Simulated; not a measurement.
# NS (doublet): the correlation ladder at distance N1–S2 = 2.003 Å, cc-pVDZ

How much of the correlation energy of NS (doublet) does each wave-function method recover here?

The runs use an electronic-structure code, Gaussian basis; cc-pVDZ, core rule «outside noble gas», up to 6 orbitals frozen.

Plan: UHF; CCSD(T) on ROHF; CCSD(T) on UHF; BCCD(T) on ROHF; CISD; CCSDT(Q) on ROHF; CCSDT(Q) on UHF; CASSCF and MRCISD+Q, 3 electrons in 3 orbitals; CASSCF and NEVPT2, 3 electrons in 3 orbitals; CASSCF and MRCISD+Q, 11 electrons in 8 orbitals; CASSCF and NEVPT2, 11 electrons in 8 orbitals.

27 further runs of the same task are left out: 7 for a known fault of the program, 17 that didn't finish, 3 set aside as unsound or not needed.

### 1 What is computed

The geometry derives from a PBE0/def2-TZVP stationary point (not a proven minimum). One bond is set to the value named and the two fragments are kept rigid.

2 atoms, charge 0, spin multiplicity 2.

Atoms are counted from 1 here; the program's logs count them from 0.

No contacts short enough for the rule that draws bonds.

In the tables R marks a restricted open-shell determinant and U an unrestricted one; 'pair' is the active space of 3 electrons in 3 orbitals; 'valence' is the active space of 11 electrons in 8 orbitals; energies count from the table's Hartree-Fock row.

### 2 UHF

The input, in.yaml:

```yaml
crystal:
  periodic: [false, false, false]
  atoms:
    - {symbol: N, position_ang: [0.000000, 0.000000, 0.000000]}
    - {symbol: S, position_ang: [0.000000, 0.000000, 2.003000]}
basis:
  gaussian: {orbitals: cc-pVDZ}
magnetization: {spin_polarized: true, initial_magnetization: 1}
hamiltonian: {xc: hf}
output: {orbitals: {seedname: orbitals}}
```

Started as:

```console
dft run in.yaml --threads 1 --pin off --events-out ev --progress --plain --max-ram 2393MiB
```

Output:

```text
Functional definition: HF
  name "HF"
  cite "Fock, Z. Phys. 61, 126 (1930) doi:10.1007/BF01340294"
  parent pbe
  exchange = exact_x
  correlation = 0
330 factors; integrals over basis functions are off by at most 1.2e-3 eV
mean field evaluation 1: about -12292.2123 eV, gradient 9.4e0 eV
mean field evaluation 2: about -12292.2394 eV, gradient 9.4e0 eV
mean field evaluation 4: about -12292.9752 eV, gradient 5.1e0 eV
mean field evaluation 8: about -12293.3945 eV, gradient 1.4e0 eV
mean field evaluation 16: about -12296.4344 eV, gradient 7.0e-1 eV
mean field evaluation 32: about -12296.4451 eV, gradient 3.4e-2 eV
mean field evaluation 64: about -12288.1075 eV, gradient 1.7e1 eV
mean field evaluation 96: about -12277.7184 eV, gradient 2.3e1 eV
mean field -12296.44511441 eV, -451.8860231247 hartree, gradient 4.2e-5 eV, S^2 2.036247; 2 other end points of the search recorded, 0 dependent functions left out
reference -12296.44511441 eV, -451.8860231247 hartree; 12, 11 occupied and 20, 21 virtual orbitals, 330 factors
Total energy: -12296.44511441 eV, -451.8860231247 hartree
```

Run time: 0.48 s. Hardware: 1 thread of Intel Xeon Platinum 8488C, shared host.

From the report: ⟨S²⟩ of the determinant 2.036 (pure doublet: 0.75). The determinant is far from a pure spin state, so its energy mixes those of several spin states (harmless only where they are near-degenerate, as at dissociation).

### 3 CCSD(T) on ROHF

The input, in.yaml:

```yaml
crystal:
  periodic: [false, false, false]
  atoms:
    - {symbol: N, position_ang: [0.000000, 0.000000, 0.000000]}
    - {symbol: S, position_ang: [0.000000, 0.000000, 2.003000]}
basis:
  gaussian: {orbitals: cc-pVDZ}
magnetization: {spin_polarized: false, initial_magnetization: 1}
correlation: {method: ccsd_t, electrons: outside_noble_gas}
```

Same command.

Output, shortened:

```text
Functional definition: HF
  name "HF"
  cite "Fock, Z. Phys. 61, 126 (1930) doi:10.1007/BF01340294"
  parent pbe
[...]
330 factors; integrals over basis functions are off by at most 1.2e-3 eV
[...]
mean field -12293.35746747 eV, -451.7725541924 hartree, gradient 2.8e-6 eV, S^2 0.750000; 10 other end points of the search recorded, 0 dependent functions left out
[...]
determinant -12293.35746747 eV, -451.7725541924 hartree, with singles and doubles -12301.88420288 eV, -452.0859059391 hartree
determinant -12293.34327521 eV, -451.7720326365 hartree, with singles and doubles -12302.56696010 eV, -452.1109968041 hartree
determinant -12293.34327521 eV, -451.7720326365 hartree, with singles and doubles -12302.56696027 eV, -452.1109968104 hartree
determinant -12292.85313218 eV, -451.7540202124 hartree, with singles and doubles -12301.74484377 eV, -452.0807845865 hartree
determinant -12292.46709609 eV, -451.7398336480 hartree, with singles and doubles -12299.85091297 eV, -452.0111839131 hartree
determinant -12290.85456648 eV, -451.6805742778 hartree, with singles and doubles -12298.67708886 eV, -451.9680466729 hartree
determinant -12293.34327521 eV, -451.7720326365 hartree, with singles and doubles -12302.66817998 eV, -452.1147165663 hartree
determinant -12293.34327521 eV, -451.7720326365 hartree, with singles and doubles -12302.66818935 eV, -452.1147169106 hartree
unrestricted determinant -12296.44511441 eV, -451.8860231247 hartree, S^2 2.0362
6 core orbitals not correlated: weight in the atoms' cores, before any rotation towards them, 1.000 or more for the frozen orbitals, at most 0.000 for the correlated occupied ones
reference -12293.34327521 eV, -451.7720326365 hartree; 6, 5 occupied and 20, 21 virtual orbitals, 330 factors
second order -8.09667334 eV of doubles, -0.09438407 eV of singles
cycle   1  -9.32490879 eV  change   -4.0e-6 eV  update   4.0e-6
perturbative correction -0.78308473 eV, -0.0287778330 hartree
WARN: these amplitudes may be one of several solutions (largest doubles amplitude 0.27, level shift 0.94 eV)
Total energy: -12303.45126873 eV, -452.1434945469 hartree
```

It took 2.7 s on 1 thread of Intel Xeon Platinum 8488C, shared host.

From the report: correlation -10.1080 eV; T1 0.126; largest double amplitude 0.27. The report flags that the cluster equations may have other roots.

### 4 CCSD(T) on UHF

Changes to in.yaml since step 3:

```diff
@@ -7,3 +7,3 @@
   gaussian: {orbitals: cc-pVDZ}
-magnetization: {spin_polarized: false, initial_magnetization: 1}
+magnetization: {spin_polarized: true, initial_magnetization: 1}
 correlation: {method: ccsd_t, electrons: outside_noble_gas}
```

Same command.

Output, shortened:

```text
Functional definition: HF
  name "HF"
  cite "Fock, Z. Phys. 61, 126 (1930) doi:10.1007/BF01340294"
  parent pbe
[...]
330 factors; integrals over basis functions are off by at most 1.2e-3 eV
[...]
mean field -12296.44511441 eV, -451.8860231247 hartree, gradient 2.7e-6 eV, S^2 2.036246; 8 other end points of the search recorded, 0 dependent functions left out
determinant -12296.44511441 eV, -451.8860231247 hartree, with singles and doubles -12302.91368306 eV, -452.1237386380 hartree
determinant -12295.29333339 eV, -451.8436959530 hartree, with singles and doubles -12302.33938991 eV, -452.1026337542 hartree
determinant -12294.89933211 eV, -451.8292166730 hartree, with singles and doubles -12301.56960853 eV, -452.0743448102 hartree
determinant -12293.89293367 eV, -451.7922322124 hartree, with singles and doubles -12299.93159603 eV, -452.0141489609 hartree
determinant -12293.52304864 eV, -451.7786391883 hartree, with singles and doubles -12302.57245656 eV, -452.1111987953 hartree
6 core orbitals not correlated: weight in the atoms' cores, before any rotation towards them, 1.000 or more for the frozen orbitals, at most 0.000 for the correlated occupied ones
reference -12296.44511441 eV, -451.8860231247 hartree; 6, 5 occupied and 20, 21 virtual orbitals, 330 factors
second order -5.15084320 eV of doubles, -0.00000000 eV of singles
cycle   1  -6.47177982 eV  change   -3.2e-3 eV  update   8.4e-3
[...]
cycle  13  -6.52017732 eV  change   -5.0e-6 eV  update   8.0e-6
perturbative correction -0.27283530 eV, -0.0100265122 hartree
Total energy: -12303.23812703 eV, -452.1356617340 hartree
```

Run time: 2 s. Hardware: 1 thread of Intel Xeon Platinum 8488C, shared host.

From the report: ⟨S²⟩ of the determinant 2.036 (pure doublet: 0.75); correlation -6.7930 eV; T1 0.065; largest double amplitude 0.14. The determinant is far from a pure spin state, so its energy mixes those of several spin states (harmless only where they are near-degenerate, as at dissociation).

### 5 BCCD(T) on ROHF

The input, in.yaml:

```yaml
crystal:
  periodic: [false, false, false]
  atoms:
    - {symbol: N, position_ang: [0.000000, 0.000000, 0.000000]}
    - {symbol: S, position_ang: [0.000000, 0.000000, 2.003000]}
basis:
  gaussian: {orbitals: cc-pVDZ}
magnetization: {spin_polarized: false, initial_magnetization: 1}
correlation: {method: bccd_t, electrons: outside_noble_gas}
```

The command is unchanged.

Output, shortened:

```text
Functional definition: HF
  name "HF"
  cite "Fock, Z. Phys. 61, 126 (1930) doi:10.1007/BF01340294"
  parent pbe
[...]
330 factors; integrals over basis functions are off by at most 1.2e-3 eV
[...]
mean field -12293.35746747 eV, -451.7725541924 hartree, gradient 2.8e-6 eV, S^2 0.750000; 10 other end points of the search recorded, 0 dependent functions left out
[...]
determinant -12293.35746747 eV, -451.7725541924 hartree, with singles and doubles -12301.88420288 eV, -452.0859059391 hartree
determinant -12293.34327521 eV, -451.7720326365 hartree, with singles and doubles -12302.56696010 eV, -452.1109968041 hartree
determinant -12293.34327521 eV, -451.7720326365 hartree, with singles and doubles -12302.56696027 eV, -452.1109968104 hartree
determinant -12292.85313218 eV, -451.7540202124 hartree, with singles and doubles -12301.74484377 eV, -452.0807845865 hartree
[...]
determinant -12293.34327521 eV, -451.7720326365 hartree, with singles and doubles -12302.66817998 eV, -452.1147165663 hartree
determinant -12293.34327521 eV, -451.7720326365 hartree, with singles and doubles -12302.66818935 eV, -452.1147169106 hartree
unrestricted determinant -12296.44511441 eV, -451.8860231247 hartree, S^2 2.0362
6 core orbitals not correlated: weight in the atoms' cores, before any rotation towards them, 1.000 or more for the frozen orbitals, at most 0.000 for the correlated occupied ones
reference -12293.34327521 eV, -451.7720326365 hartree; 6, 5 occupied and 20, 21 virtual orbitals, 330 factors
second order -8.09667334 eV of doubles, -0.09438407 eV of singles
cycle   1  -8.79593288 eV  change    5.3e-1 eV  update   1.7e-1
[...]
cycle  20  -9.52913983 eV  change    4.9e-6 eV  update   4.8e-6
perturbative correction -0.40104204 eV, -0.0147380233 hartree
WARN: the results are in doubt because among natural orbitals full CI differs from the method by -0.133 eV
Total energy: -12303.27345708 eV, -452.1369600896 hartree
In doubt: among natural orbitals full CI differs from the method by -0.133 eV
```

It took 2.8 s on 1 thread of Intel Xeon Platinum 8488C, shared host.

From the report: correlation -9.9302 eV; largest double amplitude 0.14. Mind the lines of doubt at the end of the log.

### 6 CISD

Changes to in.yaml since step 5:

```diff
@@ -8,2 +8,2 @@
 magnetization: {spin_polarized: false, initial_magnetization: 1}
-correlation: {method: bccd_t, electrons: outside_noble_gas}
+correlation: {active_space: {ras: {orbitals: [5, 1, 20], electrons: 11, max_holes: 2, max_particles: 2}, fixed_orbitals: true}}
```

Launched as before.

Output, shortened:

```text
Functional definition: HF
  name "HF"
  cite "Fock, Z. Phys. 61, 126 (1930) doi:10.1007/BF01340294"
  parent pbe
[...]
330 factors; integrals over basis functions are off by at most 1.2e-3 eV
[...]
mean field -12293.35746747 eV, -451.7725541924 hartree, gradient 2.8e-6 eV, S^2 0.750000; 8 other end points of the search recorded, 0 dependent functions left out
reference -12293.35746747 eV, -451.7725541924 hartree; 12, 11 occupied and 20, 21 virtual orbitals, 330 factors
state -12300.64028222 eV, -452.0401926982 hartree
Total energy: -12300.64028222 eV, -452.0401926982 hartree
```

Run time: 1.6 s. Hardware: 1 thread of Intel Xeon Platinum 8488C, shared host.

From the report: 7,006 determinants.

### 7 CCSDT(Q) on ROHF

Changes to in.yaml since step 6:

```diff
@@ -8,2 +8,2 @@
 magnetization: {spin_polarized: false, initial_magnetization: 1}
-correlation: {active_space: {ras: {orbitals: [5, 1, 20], electrons: 11, max_holes: 2, max_particles: 2}, fixed_orbitals: true}}
+correlation: {method: ccsdt_q, electrons: outside_noble_gas}
```

The command is unchanged.

Output, shortened:

```text
Functional definition: HF
  name "HF"
  cite "Fock, Z. Phys. 61, 126 (1930) doi:10.1007/BF01340294"
  parent pbe
[...]
577 factors; integrals over basis functions are off by at most 1.7e-7 eV
[...]
mean field -12293.35752033 eV, -451.7725561350 hartree, gradient 2.8e-6 eV, S^2 0.750000; 10 other end points of the search recorded, 0 dependent functions left out
[...]
determinant -12293.35752033 eV, -451.7725561350 hartree, with singles and doubles -12301.88426257 eV, -452.0859081327 hartree
determinant -12293.34332254 eV, -451.7720343760 hartree, with singles and doubles -12302.56701179 eV, -452.1109987039 hartree
determinant -12293.34332254 eV, -451.7720343760 hartree, with singles and doubles -12302.56700940 eV, -452.1109986159 hartree
determinant -12292.85318956 eV, -451.7540223211 hartree, with singles and doubles -12301.74491011 eV, -452.0807870244 hartree
[...]
determinant -12293.34332254 eV, -451.7720343760 hartree, with singles and doubles -12302.66824210 eV, -452.1147188492 hartree
determinant -12293.34332254 eV, -451.7720343760 hartree, with singles and doubles -12302.66822715 eV, -452.1147182997 hartree
[...]
unrestricted determinant -12296.44515147 eV, -451.8860244867 hartree, S^2 2.0362
6 core orbitals not correlated: weight in the atoms' cores, before any rotation towards them, 1.000 or more for the frozen orbitals, at most 0.000 for the correlated occupied ones
reference -12293.34332254 eV, -451.7720343760 hartree; 6, 5 occupied and 20, 21 virtual orbitals, 577 factors
second order -8.09669401 eV of doubles, -0.09438403 eV of singles
cycle   1  -7.85995566 eV  change    1.4e-2 eV  update   2.5e-1
[...]
cycle  34  -10.05149699 eV  change   -3.8e-7 eV  update   4.3e-7
perturbative correction -0.12165732 eV, -0.0044708240 hartree
WARN: these amplitudes may be one of several solutions (largest doubles amplitude 0.38, level shift 0.94 eV)
Total energy: -12303.51647685 eV, -452.1458909012 hartree
```

Run time: 10 s. Hardware: 1 thread of Intel Xeon Platinum 8488C, shared host.

From the report: correlation -10.1732 eV; T1 0.111; largest double amplitude 0.38. The report flags that the cluster equations may have other roots.

### 8 CCSDT(Q) on UHF

Changes to in.yaml since step 7:

```diff
@@ -7,3 +7,3 @@
   gaussian: {orbitals: cc-pVDZ}
-magnetization: {spin_polarized: false, initial_magnetization: 1}
+magnetization: {spin_polarized: true, initial_magnetization: 1}
 correlation: {method: ccsdt_q, electrons: outside_noble_gas}
```

The command is unchanged.

Output, shortened:

```text
Functional definition: HF
  name "HF"
  cite "Fock, Z. Phys. 61, 126 (1930) doi:10.1007/BF01340294"
  parent pbe
[...]
577 factors; integrals over basis functions are off by at most 1.7e-7 eV
[...]
mean field -12296.44515147 eV, -451.8860244867 hartree, gradient 2.7e-6 eV, S^2 2.036246; 8 other end points of the search recorded, 0 dependent functions left out
determinant -12296.44515147 eV, -451.8860244867 hartree, with singles and doubles -12302.91373612 eV, -452.1237405878 hartree
determinant -12295.29338322 eV, -451.8436977842 hartree, with singles and doubles -12302.33945081 eV, -452.1026359919 hartree
determinant -12294.89938118 eV, -451.8292184762 hartree, with singles and doubles -12301.56967336 eV, -452.0743471926 hartree
determinant -12293.89297888 eV, -451.7922338739 hartree, with singles and doubles -12299.93164994 eV, -452.0141509422 hartree
determinant -12293.52309567 eV, -451.7786409166 hartree, with singles and doubles -12302.57250732 eV, -452.1112006608 hartree
6 core orbitals not correlated: weight in the atoms' cores, before any rotation towards them, 1.000 or more for the frozen orbitals, at most 0.000 for the correlated occupied ones
reference -12296.44515147 eV, -451.8860244867 hartree; 6, 5 occupied and 20, 21 virtual orbitals, 577 factors
second order -5.15085779 eV of doubles, -0.00000000 eV of singles
cycle   1  -5.84631524 eV  change   -7.0e-1 eV  update   9.3e-2
[...]
cycle  42  -6.97826049 eV  change   -4.2e-7 eV  update   2.6e-7
perturbative correction -0.07203910 eV, -0.0026473880 hartree
Total energy: -12303.49545106 eV, -452.1451182177 hartree
```

Run time: 9.5 s. Hardware: 1 thread of Intel Xeon Platinum 8488C, shared host.

From the report: ⟨S²⟩ of the determinant 2.036 (pure doublet: 0.75); correlation -7.0503 eV; T1 0.093; largest double amplitude 0.34. The determinant is far from a pure spin state, so its energy mixes those of several spin states (harmless only where they are near-degenerate, as at dissociation).

### 9 CASSCF and MRCISD+Q, 3 electrons in 3 orbitals

The input, in.yaml:

```yaml
crystal:
  periodic: [false, false, false]
  atoms:
    - {symbol: N, position_ang: [0.000000, 0.000000, 0.000000]}
    - {symbol: S, position_ang: [0.000000, 0.000000, 2.003000]}
basis:
  gaussian: {orbitals: cc-pVDZ}
magnetization: {spin_polarized: false, initial_magnetization: 1}
correlation: {method: fic_mrcisd_q, electrons: outside_noble_gas, active_space: {window: {electrons: 3, orbitals: 3}}}
```

The command is unchanged.

Output, shortened:

```text
Functional definition: HF
  name "HF"
  cite "Fock, Z. Phys. 61, 126 (1930) doi:10.1007/BF01340294"
  parent pbe
[...]
330 factors; integrals over basis functions are off by at most 1.2e-3 eV
[...]
mean field -12293.35746747 eV, -451.7725541924 hartree, gradient 2.8e-6 eV, S^2 0.750000; 8 other end points of the search recorded, 0 dependent functions left out
reference -12293.35746747 eV, -451.7725541924 hartree; 12, 11 occupied and 20, 21 virtual orbitals, 330 factors
state -12295.93715428 eV, -451.8673559343 hartree
contracted CI cycle   1: correlation 0.00000000 eV, 0.0000000000 hartree, residual 2.12e1 eV
contracted CI cycle   2: correlation -6.28141298 eV, -0.2308376695 hartree, residual 3.55e0 eV
contracted CI cycle   3: correlation -6.49733373 eV, -0.2387726106 hartree, residual 1.21e0 eV
[...]
contracted CI cycle   9: correlation -6.49175841 eV, -0.2385677213 hartree, residual 6.94e-2 eV
contracted CI cycle  10: correlation -6.49187301 eV, -0.2385719327 hartree, residual 3.19e-2 eV
contracted CI cycle  11: correlation -6.49190563 eV, -0.2385731315 hartree, residual 2.00e-2 eV
contracted CI cycle  12: correlation -6.49191585 eV, -0.2385735071 hartree, residual 9.55e-3 eV
contracted CI cycle  13: correlation -6.49191778 eV, -0.2385735782 hartree, residual 4.17e-3 eV
contracted CI cycle  14: correlation -6.49191817 eV, -0.2385735923 hartree, residual 1.90e-3 eV
contracted CI cycle  15: correlation -6.49191826 eV, -0.2385735957 hartree, residual 9.81e-4 eV
state -12294.37011987 eV, -451.8097684819 hartree; corrected -12302.20072556 eV, -452.0975379332 hartree
state -12295.93715428 eV, -451.8673559343 hartree; corrected -12303.29266784 eV, -452.1376660719 hartree
the orbitals are reached from a further start. From the first start the search ends at -12294.37010233 eV, -451.8097678372 hartree
Total energy: -12303.29266784 eV, -452.1376660719 hartree
```

Wall time 1.4 s (1 thread of Intel Xeon Platinum 8488C, shared host).

From the report: 5 determinants; active occupations 1.45, 1.00, 0.55.

### 10 CASSCF and NEVPT2, 3 electrons in 3 orbitals

Changes to in.yaml since step 9:

```diff
@@ -8,2 +8,2 @@
 magnetization: {spin_polarized: false, initial_magnetization: 1}
-correlation: {method: fic_mrcisd_q, electrons: outside_noble_gas, active_space: {window: {electrons: 3, orbitals: 3}}}
+correlation: {method: sc_nevpt2, electrons: outside_noble_gas, active_space: {window: {electrons: 3, orbitals: 3}}}
```

The command is unchanged.

Output, shortened:

```text
Functional definition: HF
  name "HF"
  cite "Fock, Z. Phys. 61, 126 (1930) doi:10.1007/BF01340294"
  parent pbe
[...]
330 factors; integrals over basis functions are off by at most 1.2e-3 eV
[...]
mean field -12293.35746747 eV, -451.7725541924 hartree, gradient 2.8e-6 eV, S^2 0.750000; 8 other end points of the search recorded, 0 dependent functions left out
reference -12293.35746747 eV, -451.7725541924 hartree; 12, 11 occupied and 20, 21 virtual orbitals, 330 factors
state -12295.93715428 eV, -451.8673559343 hartree
state -12295.93715428 eV, -451.8673559343 hartree; corrected -12302.09613000 eV, -452.0936941173 hartree
state -12294.37011987 eV, -451.8097684819 hartree
state -12294.37011987 eV, -451.8097684819 hartree; corrected -12300.17306156 eV, -452.0230226556 hartree
state -12295.93715428 eV, -451.8673559343 hartree; corrected -12302.09613000 eV, -452.0936941173 hartree
the orbitals are reached from a further start. From the first start the search ends at -12294.37010233 eV, -451.8097678372 hartree
Total energy: -12302.09613000 eV, -452.0936941173 hartree
```

It took 1.1 s on 1 thread of Intel Xeon Platinum 8488C, shared host.

From the report: 5 determinants; active occupations 1.45, 1.00, 0.55.

(Part 1 of 2 ends here.)
